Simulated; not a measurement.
# AlNH (quartet): one geometry, many settings at a displaced geometry (v1)

Aim: run AlNH (quartet) at one geometry under a spread of methods and options, and see what each costs and gives.

The runs use an electronic-structure code, Gaussian basis; the settings change from run to run.

32 further runs of the same task are left out: 8 for a known fault of the program, 7 that didn't finish, 17 set aside as unsound or not needed.

## Step 1: The system

The geometry is a PBE0/def2-TZVP stationary point (not a proven minimum) with its atoms shifted at random (size 0.040 Å).

3 atoms, charge 0, spin multiplicity 4.

Atoms are counted from 1 here; the program's logs count them from 0.

Bond lengths: Al1–N2 1.928 Å, Al1–H3 1.626 Å. Angles: N2–Al1–H3 110.6°.

## Step 2: CCSD/aug-cc-pVDZ

Contents of in.yaml:

```yaml
crystal:
  periodic: [false, false, false]
  atoms:
    - {symbol: Al, position_ang: [-0.000853, -0.100316, 0.622435]}
    - {symbol: N, position_ang: [-0.001686, 0.095729, -1.295886]}
    - {symbol: H, position_ang: [0.046278, 1.355087, 1.346149]}
basis:
  gaussian: {orbitals: aug-cc-pVDZ, fitting: {mean_field: def2-universal-jkfit}}
magnetization: {spin_polarized: true, initial_magnetization: 3}
hamiltonian: {xc: {name: PBE0}}
correlation: {method: ccsd, electrons: outside_noble_gas}
```

Command:

```
dft run in.yaml --threads 1 --pin off --events-out ev --progress --plain --max-ram 2393MiB
```

Log, shortened:

```text
Functional definition: PBE0
  name "PBE0"
  cite "Adamo & Barone, J. Chem. Phys. 110, 6158 (1999) doi:10.1063/1.478522"
  cite "Perdew, Burke & Ernzerhof, Phys. Rev. Lett. 77, 3865 (1996) doi:10.1103/PhysRevLett.77.3865"
  parent pbe
[...]
223 factors; integrals over basis functions are off by at most 4.2e-1 eV
[...]
mean field -8093.81896534 eV, -297.4423607887 hartree, gradient 6.7e-6 eV, S^2 3.758820; 4 other end points of the search recorded, 0 dependent functions left out
6 core orbitals not correlated: weight in the atoms' cores, before any rotation towards them, 1.000 or more for the frozen orbitals, at most 0.000 for the correlated occupied ones
reference -8077.72390463 eV, -296.8508782172 hartree; 6, 3 occupied and 47, 50 virtual orbitals, 223 factors
second order -4.31422193 eV of doubles, -0.17746821 eV of singles
cycle   1  -4.92019216 eV  change   -4.3e-1 eV  update   6.6e-2
[...]
cycle  15  -5.14554468 eV  change    3.7e-6 eV  update   6.2e-6
Total energy: -8082.86944930 eV, -297.0399734962 hartree
```

It took 2.7 s on 1 thread of Arm Neoverse V1, shared host.

From the report: ⟨S²⟩ of the determinant 3.759 (pure quartet: 3.75); correlation -5.1455 eV; T1 0.015; largest double amplitude 0.02. The orbitals are Kohn-Sham ones, so correlation energy and T1 don't compare with those on Hartree-Fock orbitals.

## Step 3: BCCD/cc-pVDZ

Contents of in.yaml:

```yaml
crystal:
  periodic: [false, false, false]
  atoms:
    - {symbol: Al, position_ang: [-0.000853, -0.100316, 0.622435]}
    - {symbol: N, position_ang: [-0.001686, 0.095729, -1.295886]}
    - {symbol: H, position_ang: [0.046278, 1.355087, 1.346149]}
basis:
  gaussian: {orbitals: cc-pVDZ}
magnetization: {spin_polarized: false, initial_magnetization: 3}
hamiltonian: {xc: {name: r2SCAN}, pseudopotentials: {relativity: scalar}}
correlation: {method: bccd, electrons: outside_noble_gas}
scf: {lower_state_search: off}
```

Same command.

Log, shortened:

```text
Functional definition: r2SCAN
  name "r2SCAN"
  cite "Furness, Kaplan, Ning, Perdew & Sun, J. Phys. Chem. Lett. 11, 8208 (2020) doi:10.1021/acs.jpclett.0c02405"
  cite "Furness, Kaplan, Ning, Perdew & Sun, J. Phys. Chem. Lett. 11, 9248 (2020) doi:10.1021/acs.jpclett.0c03077"
  parent r2scan
[...]
360 factors; integrals over basis functions are off by at most 1.0e-3 eV
[...]
mean field -8108.30464911 eV, -297.9746998484 hartree, gradient 3.0e-6 eV, S^2 3.750000; 0 other end points of the search recorded, 0 dependent functions left out
6 core orbitals not correlated: weight in the atoms' cores, before any rotation towards them, 1.000 or more for the frozen orbitals, at most 0.000 for the correlated occupied ones
reference -8088.77388146 eV, -297.2569573759 hartree; 6, 3 occupied and 25, 28 virtual orbitals, 360 factors
second order -4.18960166 eV of doubles, -0.30904990 eV of singles
cycle   1  -4.91388671 eV  change   -4.2e-1 eV  update   6.7e-2
[...]
cycle  15  -5.12370883 eV  change    6.9e-7 eV  update   7.7e-6
Total energy: -8093.89759029 eV, -297.4452502023 hartree
Relativity: scalar
Checks for a lower state left out: stability, starts, cluster_reference, orbital_swaps, neighbouring_geometries, increment
```

It took 1.9 s on 1 thread of Arm Neoverse V1, shared host.

From the report: correlation -5.1237 eV; largest double amplitude 0.04.

## Step 4: CASSCF(3,6)/def2-mTZVP

Contents of in.yaml:

```yaml
crystal:
  periodic: [false, false, false]
  atoms:
    - {symbol: Al, position_ang: [-0.000853, -0.100316, 0.622435]}
    - {symbol: N, position_ang: [-0.001686, 0.095729, -1.295886]}
    - {symbol: H, position_ang: [0.046278, 1.355087, 1.346149]}
basis:
  gaussian: {orbitals: def2-mTZVP}
magnetization: {spin_polarized: false, initial_magnetization: 3}
correlation: {active_space: {window: {electrons: 3, orbitals: 6}}}
output: {forces: true}
```

Same command.

Log, shortened:

```text
Functional definition: HF
  name "HF"
  cite "Fock, Z. Phys. 61, 126 (1930) doi:10.1007/BF01340294"
  parent pbe
[...]
382 factors; integrals over basis functions are off by at most 1.2e-3 eV
[...]
mean field -8078.04054468 eV, -296.8625145243 hartree, gradient 2.3e-6 eV, S^2 3.750000; 9 other end points of the search recorded, 0 dependent functions left out
reference -8078.04054468 eV, -296.8625145243 hartree; 12, 9 occupied and 32, 35 virtual orbitals, 382 factors
state -8078.22385555 eV, -296.8692510746 hartree
[...]
Total energy: -8078.22385555 eV, -296.8692510746 hartree
Atom 0 at    -0.000853    -0.100316     0.622435 Å, force     0.018354     0.643481    -0.377300 eV/Å
Atom 1 at    -0.001686     0.095729    -1.295886 Å, force    -0.003594    -0.169747     0.449706 eV/Å
Atom 2 at     0.046278     1.355087     1.346149 Å, force    -0.014760    -0.473733    -0.072406 eV/Å
Dipole moment:    -0.006736    -0.273823     0.462069 e Å
```

It took 1.4 s on 1 thread of Arm Neoverse V1, shared host.

From the report: 20 determinants; active occupations 1.00, 1.00, 1.00, 0.00, 0.00, 0.00.

## Step 5: CCSD(T) on UHF/cc-pVDZ

Contents of in.yaml:

```yaml
crystal:
  periodic: [false, false, false]
  atoms:
    - {symbol: Al, position_ang: [-0.000853, -0.100316, 0.622435]}
    - {symbol: N, position_ang: [-0.001686, 0.095729, -1.295886]}
    - {symbol: H, position_ang: [0.046278, 1.355087, 1.346149]}
basis:
  gaussian: {orbitals: cc-pVDZ}
magnetization: {spin_polarized: true, initial_magnetization: 3}
hamiltonian: {pseudopotentials: {relativity: none}}
correlation: {method: ccsd_t, electrons: outside_noble_gas}
```

The command is unchanged.

Log, shortened:

```text
Functional definition: HF
  name "HF"
  cite "Fock, Z. Phys. 61, 126 (1930) doi:10.1007/BF01340294"
  parent pbe
[...]
360 factors; integrals over basis functions are off by at most 1.0e-3 eV
[...]
mean field -8077.81448692 eV, -296.8542070550 hartree, gradient 5.9e-6 eV, S^2 3.774022; 9 other end points of the search recorded, 0 dependent functions left out
determinant -8077.81448692 eV, -296.8542070550 hartree, with singles and doubles -8082.45179900 eV, -297.0246251308 hartree
determinant -8076.58615742 eV, -296.8090667786 hartree, with singles and doubles -8081.34410337 eV, -296.9839180672 hartree
determinant -8076.28338057 eV, -296.7979399346 hartree, with singles and doubles -8081.01698170 eV, -296.9718965675 hartree
determinant -8075.22086007 eV, -296.7588930263 hartree, with singles and doubles -8080.10629556 eV, -296.9384294691 hartree
6 core orbitals not correlated: weight in the atoms' cores, before any rotation towards them, 1.000 or more for the frozen orbitals, at most 0.000 for the correlated occupied ones
reference -8077.81448692 eV, -296.8542070550 hartree; 6, 3 occupied and 25, 28 virtual orbitals, 360 factors
second order -3.81348624 eV of doubles, -0.00000000 eV of singles
cycle   1  -4.63776470 eV  change   -4.5e-4 eV  update   2.5e-3
[...]
cycle  11  -4.63982054 eV  change   -2.0e-6 eV  update   3.3e-6
perturbative correction -0.10395351 eV, -0.0038202210 hartree
Total energy: -8082.55826097 eV, -297.0285375360 hartree
```

Run time: 1.7 s. Hardware: 1 thread of Arm Neoverse V1, shared host.

From the report: ⟨S²⟩ of the determinant 3.774 (pure quartet: 3.75); correlation -4.7438 eV; T1 0.025; largest double amplitude 0.04.

## Step 6: BCCD on ROHF/cc-pVDZ

Contents of in.yaml:

```yaml
crystal:
  periodic: [false, false, false]
  atoms:
    - {symbol: Al, position_ang: [-0.000853, -0.100316, 0.622435]}
    - {symbol: N, position_ang: [-0.001686, 0.095729, -1.295886]}
    - {symbol: H, position_ang: [0.046278, 1.355087, 1.346149]}
basis:
  gaussian: {orbitals: cc-pVDZ}
magnetization: {spin_polarized: false, initial_magnetization: 3}
correlation: {method: bccd, electrons: outside_noble_gas}
```

The command is unchanged.

Log, shortened:

```text
Functional definition: HF
  name "HF"
  cite "Fock, Z. Phys. 61, 126 (1930) doi:10.1007/BF01340294"
  parent pbe
[...]
360 factors; integrals over basis functions are off by at most 1.0e-3 eV
[...]
mean field -8077.61629445 eV, -296.8469236162 hartree, gradient 2.2e-6 eV, S^2 3.750000; 11 other end points of the search recorded, 0 dependent functions left out
[...]
determinant -8077.61629445 eV, -296.8469236162 hartree, with singles and doubles -8082.44190394 eV, -297.0242614940 hartree
determinant -8076.39268293 eV, -296.8019567220 hartree, with singles and doubles -8081.33590936 eV, -296.9836169429 hartree
determinant -8076.08887108 eV, -296.7907918426 hartree, with singles and doubles -8081.00425838 eV, -296.9714289940 hartree
determinant -8074.83436141 eV, -296.7446894626 hartree, with singles and doubles -8080.10922338 eV, -296.9385370645 hartree
6 core orbitals not correlated: weight in the atoms' cores, before any rotation towards them, 1.000 or more for the frozen orbitals, at most 0.000 for the correlated occupied ones
reference -8077.61629445 eV, -296.8469236162 hartree; 6, 3 occupied and 25, 28 virtual orbitals, 360 factors
second order -3.89144527 eV of doubles, -0.11012965 eV of singles
cycle   1  -4.82644341 eV  change   -8.3e-4 eV  update   1.1e-2
[...]
cycle  13  -4.82593734 eV  change   -7.9e-7 eV  update   5.9e-6
Total energy: -8082.44223179 eV, -297.0242735422 hartree
```

Run time: 1.8 s. Hardware: 1 thread of Arm Neoverse V1, shared host.

From the report: correlation -4.8259 eV; largest double amplitude 0.04.

## Step 7: CCSD(T) on UHF/cc-pVDZ

Contents of in.yaml:

```yaml
crystal:
  periodic: [false, false, false]
  atoms:
    - {symbol: Al, position_ang: [-0.000853, -0.100316, 0.622435]}
    - {symbol: N, position_ang: [-0.001686, 0.095729, -1.295886]}
    - {symbol: H, position_ang: [0.046278, 1.355087, 1.346149]}
basis:
  gaussian: {orbitals: cc-pVDZ, point_charges: [{charge: 1.00, position_ang: [2.974, 0.434, 0.379]}]}
magnetization: {spin_polarized: true, initial_magnetization: 3}
correlation: {method: ccsd_t, electrons: valence}
```

Same command.

Log, shortened:

```text
Functional definition: HF
  name "HF"
  cite "Fock, Z. Phys. 61, 126 (1930) doi:10.1007/BF01340294"
  parent pbe
[...]
360 factors; integrals over basis functions are off by at most 1.0e-3 eV
[...]
mean field -8077.62750319 eV, -296.8473355297 hartree, gradient 9.3e-6 eV, S^2 3.783001; 11 other end points of the search recorded, 0 dependent functions left out
determinant -8077.62750319 eV, -296.8473355297 hartree, with singles and doubles -8082.37348570 eV, -297.0217471699 hartree
determinant -8076.77005707 eV, -296.8158249659 hartree, with singles and doubles -8081.63691951 eV, -296.9946788618 hartree
determinant -8076.11468832 eV, -296.7917406085 hartree, with singles and doubles -8080.97631784 eV, -296.9704021980 hartree
determinant -8076.09942790 eV, -296.7911797985 hartree, with singles and doubles -8080.95121566 eV, -296.9694797101 hartree
6 core orbitals not correlated: weight in the atoms' cores, before any rotation towards them, 1.000 or more for the frozen orbitals, at most 0.000 for the correlated occupied ones
reference -8077.62750319 eV, -296.8473355297 hartree; 6, 3 occupied and 25, 28 virtual orbitals, 360 factors
second order -3.88916964 eV of doubles, -0.00000000 eV of singles
cycle   1  -4.74675061 eV  change   -7.7e-4 eV  update   2.9e-3
[...]
cycle  15  -4.74992613 eV  change   -7.7e-6 eV  update   1.1e-5
perturbative correction -0.12371837 eV, -0.0045465664 hartree
Total energy: -8082.50114770 eV, -297.0264386618 hartree
```

It took 2 s on 1 thread of Arm Neoverse V1, shared host.

From the report: ⟨S²⟩ of the determinant 3.783 (pure quartet: 3.75); correlation -4.8736 eV; T1 0.030; largest double amplitude 0.04.

## Step 8: CCSD on UHF/cc-pVDZ

Contents of in.yaml:

```yaml
crystal:
  periodic: [false, false, false]
  atoms:
    - {symbol: Al, position_ang: [-0.000853, -0.100316, 0.622435]}
    - {symbol: N, position_ang: [-0.001686, 0.095729, -1.295886]}
    - {symbol: H, position_ang: [0.046278, 1.355087, 1.346149]}
basis:
  gaussian: {orbitals: cc-pVDZ}
magnetization: {spin_polarized: true, initial_magnetization: 3}
correlation: {method: ccsd, electrons: outside_noble_gas, diis_vectors: 4}
accuracy: high
scf: {lower_state_search: off}
```

The command is unchanged.

Log, shortened:

```text
Functional definition: HF
  name "HF"
  cite "Fock, Z. Phys. 61, 126 (1930) doi:10.1007/BF01340294"
  parent pbe
[...]
751 factors; integrals over basis functions are off by at most 3.3e-9 eV
[...]
mean field -8077.81455414 eV, -296.8542095255 hartree, gradient 4.4e-8 eV, S^2 3.774022; 0 other end points of the search recorded, 0 dependent functions left out
6 core orbitals not correlated: weight in the atoms' cores, before any rotation towards them, 1.000 or more for the frozen orbitals, at most 0.000 for the correlated occupied ones
reference -8077.81455414 eV, -296.8542095255 hartree; 6, 3 occupied and 25, 28 virtual orbitals, 751 factors
second order -3.81350452 eV of doubles, -0.00000000 eV of singles
cycle   1  -4.37154251 eV  change   -5.6e-1 eV  update   6.5e-2
[...]
cycle  40  -4.63981882 eV  change   1.4e-10 eV  update  5.6e-10
Total energy: -8082.45437297 eV, -297.0247197222 hartree
Checks for a lower state left out: stability, starts, cluster_reference, orbital_swaps, neighbouring_geometries, increment
```

Run time: 1.1 s. Hardware: 1 thread of Arm Neoverse V1, shared host.

From the report: ⟨S²⟩ of the determinant 3.774 (pure quartet: 3.75); correlation -4.6398 eV; T1 0.025; largest double amplitude 0.04.

## Step 9: MP2 on ROHF/aug-cc-pVDZ

Contents of in.yaml:

```yaml
crystal:
  periodic: [false, false, false]
  atoms:
    - {symbol: Al, position_ang: [-0.000853, -0.100316, 0.622435]}
    - {symbol: N, position_ang: [-0.001686, 0.095729, -1.295886]}
    - {symbol: H, position_ang: [0.046278, 1.355087, 1.346149]}
basis:
  gaussian: {orbitals: aug-cc-pVDZ}
magnetization: {spin_polarized: false, initial_magnetization: 3}
correlation: {method: mp2, electrons: outside_noble_gas}
```

The command is unchanged.

Log, shortened:

```text
Functional definition: HF
  name "HF"
  cite "Fock, Z. Phys. 61, 126 (1930) doi:10.1007/BF01340294"
  parent pbe
[...]
586 factors; integrals over basis functions are off by at most 5.1e-4 eV
[...]
mean field -8077.83105526 eV, -296.8548159303 hartree, gradient 2.2e-6 eV, S^2 3.750000; 9 other end points of the search recorded, 0 dependent functions left out
[...]
6 core orbitals not correlated: weight in the atoms' cores, before any rotation towards them, 1.000 or more for the frozen orbitals, at most 0.000 for the correlated occupied ones
reference -8077.83105526 eV, -296.8548159303 hartree; 6, 3 occupied and 47, 50 virtual orbitals, 586 factors
second order -4.12352020 eV of doubles, -0.11447888 eV of singles
Total energy: -8082.06905434 eV, -297.0105595240 hartree
```

It took 1.8 s on 1 thread of Arm Neoverse V1, shared host.

## Step 10: BCCD(T) on ROHF/cc-pVDZ

Changes to in.yaml since step 9:

```diff
@@ -7,4 +7,5 @@
 basis:
-  gaussian: {orbitals: aug-cc-pVDZ}
+  gaussian: {orbitals: cc-pVDZ}
 magnetization: {spin_polarized: false, initial_magnetization: 3}
-correlation: {method: mp2, electrons: outside_noble_gas}
+correlation: {method: bccd_t, electrons: outside_noble_gas}
+accuracy: high
```

Same command.

Log, shortened:

```text
Functional definition: HF
  name "HF"
  cite "Fock, Z. Phys. 61, 126 (1930) doi:10.1007/BF01340294"
  parent pbe
[...]
751 factors; integrals over basis functions are off by at most 3.3e-9 eV
[...]
mean field -8077.61636275 eV, -296.8469261261 hartree, gradient 2.7e-8 eV, S^2 3.750000; 11 other end points of the search recorded, 0 dependent functions left out
[...]
determinant -8077.61636275 eV, -296.8469261261 hartree, with singles and doubles -8082.44197082 eV, -297.0242639517 hartree
determinant -8076.39274541 eV, -296.8019590180 hartree, with singles and doubles -8081.33597032 eV, -296.9836191830 hartree
determinant -8076.08893782 eV, -296.7907942953 hartree, with singles and doubles -8081.00432344 eV, -296.9714313850 hartree
determinant -8074.83444544 eV, -296.7446925505 hartree, with singles and doubles -8080.10930219 eV, -296.9385399608 hartree
6 core orbitals not correlated: weight in the atoms' cores, before any rotation towards them, 1.000 or more for the frozen orbitals, at most 0.000 for the correlated occupied ones
reference -8077.61636275 eV, -296.8469261261 hartree; 6, 3 occupied and 25, 28 virtual orbitals, 751 factors
second order -3.89146306 eV of doubles, -0.11012913 eV of singles
cycle   1  -4.82644222 eV  change   -8.3e-4 eV  update   1.1e-2
[...]
cycle  30  -4.82593659 eV  change   3.5e-10 eV  update  7.4e-10
perturbative correction -0.11368756 eV, -0.0041779409 hartree
Total energy: -8082.55598690 eV, -297.0284539655 hartree
```

It took 3.4 s on 1 thread of Arm Neoverse V1, shared host.

From the report: correlation -4.9396 eV; largest double amplitude 0.04.

## Step 11: All runs side by side


```tsv
level	correlated	functions	energy (eV)	from UCCSDT(Q) (meV)	time
CCSD/aug-cc-pVDZ (on PBE0 orbitals)	outside noble gas	59	-8082.8694		2.7 s
BCCD/cc-pVDZ (on r2SCAN orbitals, relativity set)	outside noble gas	37	-8093.8976		1.9 s
CASSCF(3,6)/def2-mTZVP		44	-8078.2239		1.4 s
CCSD(T) on UHF/cc-pVDZ	outside noble gas	37	-8082.5583		1.7 s
BCCD on ROHF/cc-pVDZ	outside noble gas	37	-8082.4422	152.9	1.8 s
CCSD(T) on UHF/cc-pVDZ (beside a point charge)	valence	37	-8082.5011		2 s
CCSD on UHF/cc-pVDZ	outside noble gas	37	-8082.4544	140.8	1.1 s
MP2 on ROHF/aug-cc-pVDZ	outside noble gas	59	-8082.0691		1.8 s
BCCD(T) on ROHF/cc-pVDZ	outside noble gas	37	-8082.5560	39.2	3.4 s
```

## Step 12: Outcome

| quantity | value |
| --- | --- |
| runs | 9 |
| quickest | CCSD on UHF/cc-pVDZ, 1.1 s |
| slowest | BCCD(T) on ROHF/cc-pVDZ, 3.4 s |

**Reading.** Total energies in different bases, with other cores or another treatment of relativity can't be set against each other. BCCD(T) on ROHF/cc-pVDZ took 3 times as long as CCSD on UHF/cc-pVDZ; the jobs differ in more than the method. Among the correlated runs with a miss given, it spans +39 to +153 meV.
